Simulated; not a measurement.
# H2S (triplet): the correlation ladder at distance H1–H2 along a hydrogen transfer = 0.745 Å, 6-31G, part 2 of 2

Gaussian basis; 6-31G, core rule «outside noble gas», up to 5 orbitals frozen.

## 13. CASSCF and NEVPT2, 4 electrons in 4 orbitals

The input, in.yaml:

```yaml
crystal:
  periodic: [false, false, false]
  atoms:
    - {symbol: H, position_ang: [0.000000, 0.000000, -1.156000]}
    - {symbol: H, position_ang: [0.000000, 0.000000, -0.411000]}
    - {symbol: S, position_ang: [0.000000, 0.000000, 1.567000]}
basis:
  gaussian: {orbitals: 6-31G}
magnetization: {spin_polarized: false, initial_magnetization: 2}
correlation: {method: sc_nevpt2, electrons: outside_noble_gas, active_space: {window: {electrons: 4, orbitals: 4}}}
```

Command:

```sh
dft run in.yaml --threads 1 --pin off --events-out ev --progress --plain --max-ram 2393MiB
```

Standard output:

```text
Functional definition: HF
  name "HF"
  cite "Fock, Z. Phys. 61, 126 (1930) doi:10.1007/BF01340294"
  parent pbe
  exchange = exact_x
  correlation = 0
204 factors; integrals over basis functions are off by at most 1.1e-3 eV
mean field evaluation 1: about -10845.3285 eV, gradient 6.7e0 eV
mean field evaluation 2: about -10845.3281 eV, gradient 6.7e0 eV
mean field evaluation 4: about -10845.8902 eV, gradient 3.3e-1 eV
mean field evaluation 8: about -10845.8914 eV, gradient 2.2e-4 eV
mean field evaluation 16: about -10845.8914 eV, gradient 2.4e-6 eV
mean field evaluation 32: about -10845.8914 eV, gradient 3.4e-2 eV
mean field -10845.89138709 eV, -398.5791568664 hartree, gradient 2.7e-6 eV, S^2 2.000000; 9 other end points of the search recorded, 0 dependent functions left out
reference -10845.89138709 eV, -398.5791568664 hartree; 10, 8 occupied and 7, 9 virtual orbitals, 204 factors
state -10846.41728195 eV, -398.5984831460 hartree
state -10846.41728195 eV, -398.5984831460 hartree; corrected -10847.04893586 eV, -398.6216959991 hartree
Total energy: -10847.04893586 eV, -398.6216959991 hartree
```

Wall time 0.27 s (1 thread of Arm Neoverse V2, shared host).

From the report: 18 determinants; active occupations 1.98, 1.00, 1.00, 0.02.

## 14. CASSCF and MRCISD+Q, 8 electrons in 6 orbitals

Changes to in.yaml since step 13:

```diff
@@ -9,2 +9,2 @@
 magnetization: {spin_polarized: false, initial_magnetization: 2}
-correlation: {method: sc_nevpt2, electrons: outside_noble_gas, active_space: {window: {electrons: 4, orbitals: 4}}}
+correlation: {method: fic_mrcisd_q, electrons: outside_noble_gas, active_space: {window: {electrons: 8, orbitals: 6}, shells: [{species: H, l: s, shell: 1}, {species: S, l: s, shell: 3}, {species: S, l: p, shell: 3}]}}
```

Launched as before.

Standard output (excerpt; [...] marks lines left out):

```text
Functional definition: HF
  name "HF"
  cite "Fock, Z. Phys. 61, 126 (1930) doi:10.1007/BF01340294"
  parent pbe
[...]
323 factors; integrals over basis functions are off by at most 5.7e-8 eV
[...]
mean field -10845.89142145 eV, -398.5791581290 hartree, gradient 2.7e-6 eV, S^2 2.000000; 9 other end points of the search recorded, 0 dependent functions left out
reference -10845.89142145 eV, -398.5791581290 hartree; 10, 8 occupied and 7, 9 virtual orbitals, 323 factors
state -10846.43595732 eV, -398.5991694531 hartree
contracted CI cycle   1: correlation 0.00000000 eV, 0.0000000000 hartree, residual 6.30e0 eV
contracted CI cycle   2: correlation -0.80302348 eV, -0.0295105685 hartree, residual 1.16e0 eV
contracted CI cycle   3: correlation -0.83098798 eV, -0.0305382449 hartree, residual 2.52e-1 eV
contracted CI cycle   4: correlation -0.83238959 eV, -0.0305897533 hartree, residual 6.30e-2 eV
contracted CI cycle   5: correlation -0.83247818 eV, -0.0305930087 hartree, residual 1.53e-2 eV
contracted CI cycle   6: correlation -0.83248226 eV, -0.0305931589 hartree, residual 3.74e-3 eV
contracted CI cycle   7: correlation -0.83248252 eV, -0.0305931685 hartree, residual 9.22e-4 eV
state -10846.43595732 eV, -398.5991694531 hartree; corrected -10847.28424725 eV, -398.6303435332 hartree
Total energy: -10847.28424725 eV, -398.6303435332 hartree
Checks for a lower state left out: starts, orbital_swaps
```

Wall time 0.45 s (1 thread of Arm Neoverse V2, shared host).

From the report: 56 determinants; active occupations 2.00, 2.00, 1.98, 1.00, 1.00, 0.02.

## 15. CASSCF and NEVPT4(SD), 8 electrons in 6 orbitals

The input, in.yaml:

```yaml
crystal:
  periodic: [false, false, false]
  atoms:
    - {symbol: H, position_ang: [0.000000, 0.000000, -1.156000]}
    - {symbol: H, position_ang: [0.000000, 0.000000, -0.411000]}
    - {symbol: S, position_ang: [0.000000, 0.000000, 1.567000]}
basis:
  gaussian: {orbitals: 6-31G}
magnetization: {spin_polarized: false, initial_magnetization: 2}
correlation: {method: fic_nevpt4_sd, electrons: outside_noble_gas, active_space: {window: {electrons: 8, orbitals: 6}, shells: [{species: H, l: s, shell: 1}, {species: S, l: s, shell: 3}, {species: S, l: p, shell: 3}]}}
```

The command is unchanged.

Standard output:

```text
Functional definition: HF
  name "HF"
  cite "Fock, Z. Phys. 61, 126 (1930) doi:10.1007/BF01340294"
  parent pbe
  exchange = exact_x
  correlation = 0
323 factors; integrals over basis functions are off by at most 5.7e-8 eV
mean field evaluation 1: about -10845.3285 eV, gradient 6.7e0 eV
mean field evaluation 2: about -10845.3282 eV, gradient 6.7e0 eV
mean field evaluation 4: about -10845.8903 eV, gradient 3.3e-1 eV
mean field evaluation 8: about -10845.8914 eV, gradient 2.2e-4 eV
mean field evaluation 16: about -10845.8914 eV, gradient 2.4e-6 eV
mean field evaluation 32: about -10845.8914 eV, gradient 3.8e-2 eV
mean field -10845.89142145 eV, -398.5791581290 hartree, gradient 2.7e-6 eV, S^2 2.000000; 9 other end points of the search recorded, 0 dependent functions left out
reference -10845.89142145 eV, -398.5791581290 hartree; 10, 8 occupied and 7, 9 virtual orbitals, 323 factors
state -10846.43595732 eV, -398.5991694531 hartree
state -10846.43595732 eV, -398.5991694531 hartree; corrected -10847.24093533 eV, -398.6287518492 hartree
Total energy: -10847.24093533 eV, -398.6287518492 hartree
Checks for a lower state left out: starts, orbital_swaps
```

Run time: 0.45 s. Hardware: 1 thread of Arm Neoverse V2, shared host.

From the report: 56 determinants; active occupations 2.00, 2.00, 1.98, 1.00, 1.00, 0.02.

## 16. CASSCF and NEVPT2, 8 electrons in 6 orbitals

The input, in.yaml:

```yaml
crystal:
  periodic: [false, false, false]
  atoms:
    - {symbol: H, position_ang: [0.000000, 0.000000, -1.156000]}
    - {symbol: H, position_ang: [0.000000, 0.000000, -0.411000]}
    - {symbol: S, position_ang: [0.000000, 0.000000, 1.567000]}
basis:
  gaussian: {orbitals: 6-31G}
magnetization: {spin_polarized: false, initial_magnetization: 2}
correlation: {method: sc_nevpt2, electrons: outside_noble_gas, active_space: {window: {electrons: 8, orbitals: 6}, shells: [{species: H, l: s, shell: 1}, {species: S, l: s, shell: 3}, {species: S, l: p, shell: 3}]}}
```

The command is unchanged.

Standard output:

```text
Functional definition: HF
  name "HF"
  cite "Fock, Z. Phys. 61, 126 (1930) doi:10.1007/BF01340294"
  parent pbe
  exchange = exact_x
  correlation = 0
323 factors; integrals over basis functions are off by at most 5.7e-8 eV
mean field evaluation 1: about -10845.3285 eV, gradient 6.7e0 eV
mean field evaluation 2: about -10845.3282 eV, gradient 6.7e0 eV
mean field evaluation 4: about -10845.8903 eV, gradient 3.3e-1 eV
mean field evaluation 8: about -10845.8914 eV, gradient 2.2e-4 eV
mean field evaluation 16: about -10845.8914 eV, gradient 2.4e-6 eV
mean field evaluation 32: about -10845.8914 eV, gradient 3.8e-2 eV
mean field -10845.89142145 eV, -398.5791581290 hartree, gradient 2.7e-6 eV, S^2 2.000000; 9 other end points of the search recorded, 0 dependent functions left out
reference -10845.89142145 eV, -398.5791581290 hartree; 10, 8 occupied and 7, 9 virtual orbitals, 323 factors
state -10846.43595732 eV, -398.5991694531 hartree
state -10846.43595732 eV, -398.5991694531 hartree; corrected -10846.99001201 eV, -398.6195305875 hartree
Total energy: -10846.99001201 eV, -398.6195305875 hartree
Checks for a lower state left out: starts, orbital_swaps
```

Run time: 0.18 s. Hardware: 1 thread of Arm Neoverse V2, shared host.

From the report: 56 determinants; active occupations 2.00, 2.00, 1.98, 1.00, 1.00, 0.02.

## 17. Full CI

The input, in.yaml:

```yaml
crystal:
  periodic: [false, false, false]
  atoms:
    - {symbol: H, position_ang: [0.000000, 0.000000, -1.156000]}
    - {symbol: H, position_ang: [0.000000, 0.000000, -0.411000]}
    - {symbol: S, position_ang: [0.000000, 0.000000, 1.567000]}
basis:
  gaussian: {orbitals: 6-31G}
magnetization: {spin_polarized: false, initial_magnetization: 2}
correlation: {method: fci, electrons: outside_noble_gas}
```

Same command.

Standard output (excerpt; [...] marks lines left out):

```text
Functional definition: HF
  name "HF"
  cite "Fock, Z. Phys. 61, 126 (1930) doi:10.1007/BF01340294"
  parent pbe
[...]
323 factors; integrals over basis functions are off by at most 5.7e-8 eV
[...]
mean field -10845.89142145 eV, -398.5791581290 hartree, gradient 2.7e-6 eV, S^2 2.000000; 9 other end points of the search recorded, 0 dependent functions left out
[...]
determinant -10845.89142145 eV, -398.5791581290 hartree, with singles and doubles -10847.28306098 eV, -398.6302999386 hartree
determinant -10845.57823136 eV, -398.5676486057 hartree, with singles and doubles -10846.90054692 eV, -398.6162428060 hartree
determinant -10845.89142145 eV, -398.5791581290 hartree, with singles and doubles -10847.28306614 eV, -398.6303001279 hartree
determinant -10845.57823136 eV, -398.5676486057 hartree, with singles and doubles -10846.90047431 eV, -398.6162401375 hartree
5 core orbitals not correlated: weight in the atoms' cores, before any rotation towards them, 1.000 or more for the frozen orbitals, at most 0.000 for the correlated occupied ones
reference -10845.89142145 eV, -398.5791581290 hartree; 5, 3 occupied and 7, 9 virtual orbitals, 323 factors
state -10847.29342403 eV, -398.6306807737 hartree
Total energy: -10847.29342403 eV, -398.6306807737 hartree
```

It took 0.75 s on 1 thread of Arm Neoverse V2, shared host.

From the report: 61,184 determinants, symmetry B2.

## 18. Natural occupations

Natural occupations of the FCI state about the gap (report; correlated orbitals 1 to 10): 1.989, 1.987, 1.971, 0.998, 0.997, 0.024, 0.012, 0.007, 0.005, 0.005. The count of effectively unpaired electrons, Σ n²(2 − n)², is 2.01; a single determinant of this spin has 2.

## 19. The ladder

The yardstick is full CI for this spin, exact in this basis with these frozen cores. Rows without a time come out of other runs: HF, MP2 and CCSD of CCSD(T), CCSDT of CCSDT(Q), CASSCF and MRCISD of the multireference runs.

Differences are taken before rounding.

| method | energy from the lowest RHF (kcal/mol) | from FCI (kcal/mol) | time |
| --- | --- | --- | --- |
| RHF | 0.00 | +32.33 |  |
| UHF | -0.80 | +31.53 |  |
| RMP2 | -23.65 | +8.68 |  |
| UMP2 | -23.92 | +8.42 |  |
| CISD | -31.51 | +0.82 | 0.39 s |
| RCCSD | -32.09 | +0.24 |  |
| UCCSD | -32.10 | +0.23 |  |
| RCCSD(T) | -32.28 | +0.05 | 0.39 s |
| UCCSD(T) | -32.28 | +0.05 | 0.36 s |
| BCCD(T) | -32.27 | +0.06 | 0.45 s |
| RCCSDT | -32.33 | 0.00 |  |
| UCCSDT | -32.34 | -0.01 |  |
| CISDTQ | -32.32 | +0.01 | 0.66 s |
| RCCSDT(Q) | -32.33 | 0.00 | 2 s |
| UCCSDT(Q) | -32.33 | 0.00 | 1.8 s |
| RCCSDTQ | -32.33 | 0.00 | 9 s |
| UCCSDTQ | -32.33 | 0.00 | 9 s |
| CASSCF pair | -12.13 | +20.20 |  |
| NEVPT2 pair | -26.69 | +5.64 | 0.27 s |
| MRCISD pair | -31.74 | +0.59 |  |
| MRCISD+Q pair | -32.13 | +0.21 | 0.51 s |
| CASSCF valence | -12.56 | +19.77 |  |
| NEVPT2 valence | -25.33 | +7.00 | 0.18 s |
| NEVPT4(SD) valence | -31.12 | +1.21 | 0.45 s |
| MRCISD valence | -31.76 | +0.58 |  |
| MRCISD+Q valence | -32.12 | +0.21 | 0.45 s |
| FCI | -32.33 | 0 | 0.75 s |

Among the levels timed on like hardware and quicker than the yardstick, those that no quicker one beats, quickest first: NEVPT2 valence (0.18 s, +7.00 kcal/mol); NEVPT2 pair (0.27 s, +5.64 kcal/mol); UCCSD(T) (0.36 s, +0.05 kcal/mol); CISDTQ (0.66 s, +0.01 kcal/mol). Runs this short are mostly start-up, so their order is noise.

## 20. Summary of results

What follows sums up all 2 parts.

| quantity | value |
| --- | --- |
| FCI below the RHF energy | -1.4020 eV |
| RMP2 from FCI | +8.68 kcal/mol |
| UMP2 from FCI | +8.42 kcal/mol |
| RCCSD from FCI | +0.24 kcal/mol |
| RCCSD(T) from FCI | +0.05 kcal/mol |
| UCCSD(T) from FCI | +0.05 kcal/mol |
| RCCSDT(Q) from FCI | 0.00 kcal/mol |
| UCCSDT(Q) from FCI | 0.00 kcal/mol |
| NEVPT2 pair from FCI | +5.64 kcal/mol |
| MRCISD+Q pair from FCI | +0.21 kcal/mol |
| NEVPT2 valence from FCI | +7.00 kcal/mol |
| levels within 1 kcal/mol (43 meV) | CISD, RCCSD, UCCSD, RCCSD(T), UCCSD(T), BCCD(T), RCCSDT, UCCSDT, CISDTQ, RCCSDT(Q), UCCSDT(Q), RCCSDTQ, UCCSDTQ, MRCISD pair, MRCISD+Q pair, MRCISD valence, MRCISD+Q valence |
| T1 diagnostic | 0.013 |
| effectively unpaired electrons | 2.01 |

RCCSD(T) lands +0.05 kcal/mol from the yardstick (0.2 % of the correlation energy). One determinant dominates. Of the multireference levels listed MRCISD+Q pair comes nearest in total energy (+0.21 kcal/mol), which doesn't show that its space is the better one. These misses are within one basis, not against nature; the frozen cores of restricted and unrestricted runs differ, which can shift their rows.
